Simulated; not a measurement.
# Si₂HO+ (quintet): one geometry, many settings

Aim: run Si₂HO+ (quintet) at one geometry under a spread of methods and options, and see what each costs and gives.

The runs use an electronic-structure code, Gaussian basis; the settings change from run to run.

23 further runs of the same task are left out: 10 that didn't finish, 13 set aside as unsound or not needed.

## 1. The system

The geometry is a PBE0/def2-TZVP stationary point (not a proven minimum) of the parent state, kept for this charge and spin.

4 atoms, charge 1, spin multiplicity 5.

Atoms are counted from 1 here; the program's logs count them from 0.

Bond lengths: O1–Si2 1.527 Å, Si2–Si3 2.295 Å, Si3–H4 1.497 Å. Angles: O1–Si2–Si3 130.0°, Si2–Si3–H4 136.1°.

## 2. CCSD(T)/STO-3G

Contents of in.yaml:

```yaml
crystal:
  periodic: [false, false, false]
  atoms:
    - {symbol: O, position_ang: [0.000000, -0.542035, 1.840415]}
    - {symbol: Si, position_ang: [0.000000, 0.407289, 0.643977]}
    - {symbol: Si, position_ang: [0.000000, -0.052366, -1.604392]}
    - {symbol: H, position_ang: [0.000000, -1.285749, -2.452334]}
basis:
  gaussian: {orbitals: STO-3G}
total_charge: 1
magnetization: {spin_polarized: true, initial_magnetization: 4}
hamiltonian: {xc: {name: r2SCAN}}
correlation: {method: ccsd_t, electrons: outside_noble_gas}
accuracy: high
```

Started as:

```
dft run in.yaml --threads 1 --pin off --events-out ev --progress --plain --max-ram 2393MiB
```

What it wrote:

```text
Functional definition: r2SCAN
  name "r2SCAN"
  cite "Furness, Kaplan, Ning, Perdew & Sun, J. Phys. Chem. Lett. 11, 8208 (2020) doi:10.1021/acs.jpclett.0c02405"
  cite "Furness, Kaplan, Ning, Perdew & Sun, J. Phys. Chem. Lett. 11, 9248 (2020) doi:10.1021/acs.jpclett.0c03077"
  parent r2scan
  parameter k0 = 0.174
  parameter k1 = 0.065
  parameter a1 = 4.9479
  exchange = r2scan_x(k0 = k0, k1 = k1, a1 = a1)
  correlation = r2scan_c
428 factors; integrals over basis functions are off by at most 2.5e-8 eV
mean field evaluation 1: about -17573.9963 eV, gradient 3.8e1 eV
mean field evaluation 2: about -17573.9769 eV, gradient 3.8e1 eV
mean field evaluation 4: about -17571.9933 eV, gradient 6.0e1 eV
mean field evaluation 8: about -17593.1055 eV, gradient 1.0e0 eV
mean field evaluation 16: about -17593.1106 eV, gradient 2.5e-4 eV
mean field evaluation 32: about -17593.0839 eV, gradient 4.0e-1 eV
mean field evaluation 64: about -17593.1106 eV, gradient 1.6e-8 eV
mean field -17593.11055262 eV, -646.5348877702 hartree, gradient 1.6e-8 eV, S^2 6.003297; 4 other end points of the search recorded, 0 dependent functions left out
11 core orbitals not correlated: weight in the atoms' cores, before any rotation towards them, 0.999 or more for the frozen orbitals, at most 0.000 for the correlated occupied ones
reference -17558.39491936 eV, -645.2591117790 hartree; 9, 5 occupied and 4, 8 virtual orbitals, 428 factors
second order -2.42158403 eV of doubles, -0.41187746 eV of singles
cycle   1  -2.78867119 eV  change    9.4e-3 eV  update   1.1e-1
cycle   2  -3.04253009 eV  change   -2.5e-1 eV  update   4.2e-2
cycle   3  -3.13102008 eV  change   -8.8e-2 eV  update   2.0e-2
cycle   4  -3.14717786 eV  change   -1.6e-2 eV  update   9.4e-3
cycle   5  -3.15481222 eV  change   -7.6e-3 eV  update   6.6e-3
cycle   6  -3.15826902 eV  change   -3.5e-3 eV  update   4.1e-3
cycle   7  -3.15983185 eV  change   -1.6e-3 eV  update   2.2e-3
cycle   8  -3.16127858 eV  change   -1.4e-3 eV  update   1.2e-3
cycle   9  -3.16168484 eV  change   -4.1e-4 eV  update   5.5e-4
cycle  10  -3.16166038 eV  change    2.4e-5 eV  update   2.8e-4
cycle  11  -3.16170109 eV  change   -4.1e-5 eV  update   1.7e-4
cycle  12  -3.16165092 eV  change    5.0e-5 eV  update   1.2e-4
cycle  13  -3.16173608 eV  change   -8.5e-5 eV  update   8.3e-5
cycle  14  -3.16176564 eV  change   -3.0e-5 eV  update   6.0e-5
cycle  15  -3.16177314 eV  change   -7.5e-6 eV  update   3.8e-5
cycle  16  -3.16176497 eV  change    8.2e-6 eV  update   2.3e-5
cycle  17  -3.16175615 eV  change    8.8e-6 eV  update   1.3e-5
cycle  18  -3.16175646 eV  change   -3.1e-7 eV  update   6.9e-6
cycle  19  -3.16175364 eV  change    2.8e-6 eV  update   4.2e-6
cycle  20  -3.16175097 eV  change    2.7e-6 eV  update   2.7e-6
cycle  21  -3.16174955 eV  change    1.4e-6 eV  update   1.5e-6
cycle  22  -3.16174875 eV  change    8.1e-7 eV  update   8.3e-7
cycle  23  -3.16174868 eV  change    6.7e-8 eV  update   4.8e-7
cycle  24  -3.16174856 eV  change    1.2e-7 eV  update   3.0e-7
cycle  25  -3.16174836 eV  change    2.1e-7 eV  update   1.9e-7
cycle  26  -3.16174827 eV  change    8.9e-8 eV  update   1.2e-7
cycle  27  -3.16174822 eV  change    4.5e-8 eV  update   6.8e-8
cycle  28  -3.16174818 eV  change    4.7e-8 eV  update   5.0e-8
cycle  29  -3.16174818 eV  change   -1.9e-9 eV  update   3.6e-8
cycle  30  -3.16174753 eV  change    6.5e-7 eV  update   1.2e-7
cycle  31  -3.16174754 eV  change   -8.5e-9 eV  update   5.9e-8
cycle  32  -3.16174744 eV  change    9.9e-8 eV  update   3.0e-8
cycle  33  -3.16174744 eV  change   7.5e-10 eV  update   1.6e-8
cycle  34  -3.16174744 eV  change    3.2e-9 eV  update   7.7e-9
cycle  35  -3.16174743 eV  change    1.5e-9 eV  update   3.5e-9
cycle  36  -3.16174743 eV  change   9.0e-10 eV  update   1.6e-9
perturbative correction -0.19492325 eV, -0.0071632974 hartree
WARN: these amplitudes may be one of several solutions (largest doubles amplitude 0.09, level shift 0.05 eV)
Total energy: -17561.75159005 eV, -645.3824671515 hartree
```

It took 7.5 s on 1 thread of Arm Neoverse V2, shared host; peak memory 0.25 GiB.

From the report: ⟨S²⟩ of the determinant 6.003 (pure quintet: 6.00); correlation -3.3567 eV; T1 0.024; largest double amplitude 0.09. The orbitals are Kohn-Sham ones, so correlation energy and T1 don't compare with those on Hartree-Fock orbitals. The report flags that the cluster equations may have other roots.

## 3. MP2 on ROHF/def2-SVP

Contents of in.yaml:

```yaml
crystal:
  periodic: [false, false, false]
  atoms:
    - {symbol: O, position_ang: [0.000000, -0.542035, 1.840415]}
    - {symbol: Si, position_ang: [0.000000, 0.407289, 0.643977]}
    - {symbol: Si, position_ang: [0.000000, -0.052366, -1.604392]}
    - {symbol: H, position_ang: [0.000000, -1.285749, -2.452334]}
basis:
  gaussian: {orbitals: def2-SVP}
total_charge: 1
magnetization: {spin_polarized: false, initial_magnetization: 4}
correlation: {method: mp2, electrons: outside_noble_gas}
```

The command is unchanged.

What it wrote:

```text
Functional definition: HF
  name "HF"
  cite "Fock, Z. Phys. 61, 126 (1930) doi:10.1007/BF01340294"
  parent pbe
  exchange = exact_x
  correlation = 0
512 factors; integrals over basis functions are off by at most 1.1e-3 eV
mean field evaluation 1: about -17741.4953 eV, gradient 6.8e1 eV
mean field evaluation 2: about -17741.4965 eV, gradient 6.8e1 eV
mean field evaluation 4: about -17749.4799 eV, gradient 3.8e1 eV
mean field evaluation 8: about -17758.5590 eV, gradient 7.4e0 eV
mean field evaluation 16: about -17758.9067 eV, gradient 4.3e-3 eV
mean field evaluation 32: about -17758.8897 eV, gradient 9.3e-1 eV
mean field evaluation 64: about -17755.1840 eV, gradient 4.8e0 eV
mean field evaluation 96: about -17758.9033 eV, gradient 3.1e-1 eV
mean field evaluation 128: about -17758.9067 eV, gradient 7.6e-6 eV
mean field -17758.90671391 eV, -652.6277843169 hartree, gradient 5.9e-6 eV, S^2 6.000000; 10 other end points of the search recorded, 0 dependent functions left out
mean field evaluation 160: about -17758.9569 eV, gradient 4.8e0 eV
mean field evaluation 192: about -17758.9296 eV, gradient 5.2e-1 eV
mean field evaluation 224: about -17754.5266 eV, gradient 3.4e0 eV
11 core orbitals not correlated: weight in the atoms' cores, before any rotation towards them, 1.000 or more for the frozen orbitals, at most 0.000 for the correlated occupied ones
reference -17758.90671391 eV, -652.6277843169 hartree; 9, 5 occupied and 35, 39 virtual orbitals, 512 factors
second order -6.83702185 eV of doubles, -0.13356379 eV of singles
Total energy: -17765.87729955 eV, -652.8839486143 hartree
```

It took 4.2 s on 1 thread of Arm Neoverse V2, shared host.

## 4. CCSD(T) on ROHF/6-31G*

in.yaml, as its differences from that of step 3:

```diff
@@ -8,5 +8,7 @@
 basis:
-  gaussian: {orbitals: def2-SVP}
+  gaussian: {orbitals: "6-31G*", point_charges: [{charge: 1.00, position_ang: [3.542, -0.521, 0.230]}]}
 total_charge: 1
 magnetization: {spin_polarized: false, initial_magnetization: 4}
-correlation: {method: mp2, electrons: outside_noble_gas}
+hamiltonian: {pseudopotentials: {relativity: scalar}}
+correlation: {method: ccsd_t, electrons: outside_noble_gas}
+output: {forces: true}
```

Launched as before.

What it wrote:

```text
Functional definition: HF
  name "HF"
  cite "Fock, Z. Phys. 61, 126 (1930) doi:10.1007/BF01340294"
  parent pbe
  exchange = exact_x
  correlation = 0
489 factors; integrals over basis functions are off by at most 9.9e-4 eV
mean field evaluation 1: about -17774.1714 eV, gradient 6.9e1 eV
mean field evaluation 2: about -17774.2189 eV, gradient 6.9e1 eV
mean field evaluation 4: about -17782.7697 eV, gradient 3.9e1 eV
mean field evaluation 8: about -17791.7708 eV, gradient 7.9e0 eV
mean field evaluation 16: about -17792.2057 eV, gradient 2.4e-1 eV
mean field evaluation 32: about -17791.7164 eV, gradient 7.9e0 eV
mean field evaluation 64: about -17792.1927 eV, gradient 5.0e-1 eV
mean field evaluation 96: about -17782.7111 eV, gradient 1.2e1 eV
mean field evaluation 128: about -17786.6363 eV, gradient 5.6e0 eV
mean field evaluation 160: about -17791.9522 eV, gradient 1.4e0 eV
mean field evaluation 192: about -17789.1784 eV, gradient 7.2e0 eV
mean field evaluation 224: about -17789.2133 eV, gradient 5.5e-1 eV
mean field evaluation 256: about -17788.6146 eV, gradient 4.5e-2 eV
mean field evaluation 288: about -17782.8152 eV, gradient 3.3e1 eV
mean field evaluation 320: about -17791.9895 eV, gradient 1.1e-2 eV
mean field evaluation 352: about -17792.2432 eV, gradient 5.5e-3 eV
mean field evaluation 384: about -17788.4869 eV, gradient 9.5e-2 eV
mean field evaluation 416: about -17786.1800 eV, gradient 7.1e-2 eV
mean field evaluation 448: about -17789.2304 eV, gradient 3.0e-4 eV
mean field evaluation 480: about -17788.6112 eV, gradient 8.4e-2 eV
mean field evaluation 512: about -17788.6169 eV, gradient 1.3e-3 eV
mean field evaluation 544: about -17786.6411 eV, gradient 1.8e0 eV
mean field evaluation 576: about -17786.8190 eV, gradient 4.6e0 eV
mean field evaluation 608: about -17785.1839 eV, gradient 5.2e0 eV
mean field evaluation 640: about -17785.1585 eV, gradient 1.2e0 eV
mean field evaluation 672: about -17782.6916 eV, gradient 3.3e0 eV
mean field -17792.24318857 eV, -653.8528771642 hartree, gradient 1.8e-6 eV, S^2 6.000000; 10 other end points of the search recorded, 0 dependent functions left out
mean field evaluation 704: about -17775.4194 eV, gradient 5.1e1 eV
mean field evaluation 736: about -17792.3661 eV, gradient 3.8e-1 eV
mean field evaluation 768: about -17792.4304 eV, gradient 2.0e-1 eV
mean field evaluation 800: about -17789.3978 eV, gradient 6.0e0 eV
mean field evaluation 832: about -17792.3566 eV, gradient 1.3e0 eV
determinant -17792.24318857 eV, -653.8528771642 hartree, with singles and doubles -17799.81762117 eV, -654.1312324284 hartree
determinant -17791.98947299 eV, -653.8435532889 hartree, with singles and doubles -17799.57928524 eV, -654.1224737443 hartree
determinant -17789.48464129 eV, -653.7515024216 hartree, with singles and doubles -17797.13310793 eV, -654.0325783864 hartree
determinant -17789.23043134 eV, -653.7421603782 hartree, with singles and doubles -17796.79076786 eV, -654.0199976207 hartree
determinant -17792.24318857 eV, -653.8528771642 hartree, with singles and doubles -17799.82201780 eV, -654.1313940014 hartree
determinant -17791.98947299 eV, -653.8435532889 hartree, with singles and doubles -17799.58176485 eV, -654.1225648682 hartree
11 core orbitals not correlated: weight in the atoms' cores, before any rotation towards them, 1.000 or more for the frozen orbitals, at most 0.000 for the correlated occupied ones
reference -17792.24318857 eV, -653.8528771642 hartree; 9, 5 occupied and 35, 39 virtual orbitals, 489 factors
second order -6.45966797 eV of doubles, -0.12681393 eV of singles
cycle   1  -7.57882830 eV  change    9.3e-7 eV  update   3.5e-6
cycle   2  -7.57882696 eV  change    1.3e-6 eV  update   2.8e-6
cycle   3  -7.57882565 eV  change    1.3e-6 eV  update   2.2e-6
cycle   4  -7.57882570 eV  change   -4.4e-8 eV  update   1.6e-6
cycle   5  -7.57882562 eV  change    7.3e-8 eV  update   1.4e-6
cycle   6  -7.57882536 eV  change    2.6e-7 eV  update   1.1e-6
cycle   7  -7.57882531 eV  change    4.7e-8 eV  update   6.8e-7
cycle   8  -7.57882513 eV  change    1.8e-7 eV  update   5.8e-7
cycle   9  -7.57882492 eV  change    2.1e-7 eV  update   5.2e-7
cycle   1  -7.57882474 eV  update   4.7e-7
cycle   2  -7.57882483 eV  change   -9.2e-8 eV  update   4.5e-7
cycle   3  -7.57882498 eV  change   -1.4e-7 eV  update   4.4e-7
cycle   4  -7.57882512 eV  change   -1.4e-7 eV  update   4.0e-7
cycle   5  -7.57882501 eV  change    1.2e-7 eV  update   3.0e-7
cycle   6  -7.57882489 eV  change    1.1e-7 eV  update   2.1e-7
cycle   7  -7.57882487 eV  change    2.4e-8 eV  update   1.6e-7
cycle   8  -7.57882488 eV  change   -1.2e-8 eV  update   1.3e-7
cycle   9  -7.57882486 eV  change    2.5e-8 eV  update   1.0e-7
perturbative correction -0.22931036 eV, -0.0084270003 hartree
the calculation of the forces begins
Total energy: -17800.05132378 eV, -654.1398208408 hartree
Relativity: scalar
Atom 0 at     0.000000    -0.542035     1.840415 Å, force     0.047600    -4.708489     5.615821 eV/Å
Atom 1 at     0.000000     0.407289     0.643977 Å, force    -0.558633     4.800896    -5.658688 eV/Å
Atom 2 at     0.000000    -0.052366    -1.604392 Å, force    -0.123776     0.182789    -0.195828 eV/Å
Atom 3 at     0.000000    -1.285749    -2.452334 Å, force    -0.084082    -0.130284     0.154565 eV/Å
Dipole moment:    -0.281201     0.177450    -0.458054 e Å
```

It took 21 s on 1 thread of Arm Neoverse V2, shared host.

From the report: correlation -7.8081 eV; T1 0.029; largest double amplitude 0.06.

## 5. All runs side by side

 † marks a result that the program doubts.

| level | correlated | functions | energy (eV) | time |
| --- | --- | --- | --- | --- |
| CCSD(T)/STO-3G (on r2SCAN orbitals) † | outside noble gas | 24 | -17561.7516 | 7.5 s |
| MP2 on ROHF/def2-SVP | outside noble gas | 55 | -17765.8773 | 4.2 s |
| CCSD(T) on ROHF/6-31G* (beside a point charge, relativity set) | outside noble gas | 55 | -17800.0513 | 21 s |

## 6. Results

```
quantity                                                                 value
    runs                                                                     3
quickest                                           MP2 on ROHF/def2-SVP, 4.2 s
 slowest  CCSD(T) on ROHF/6-31G* (beside a point charge, relativity set), 21 s
```

Total energies in different bases, with other cores or another treatment of relativity can't be set against each other. CCSD(T) on ROHF/6-31G* (beside a point charge, relativity set) took 5 times as long as MP2 on ROHF/def2-SVP; the jobs differ in more than the method.
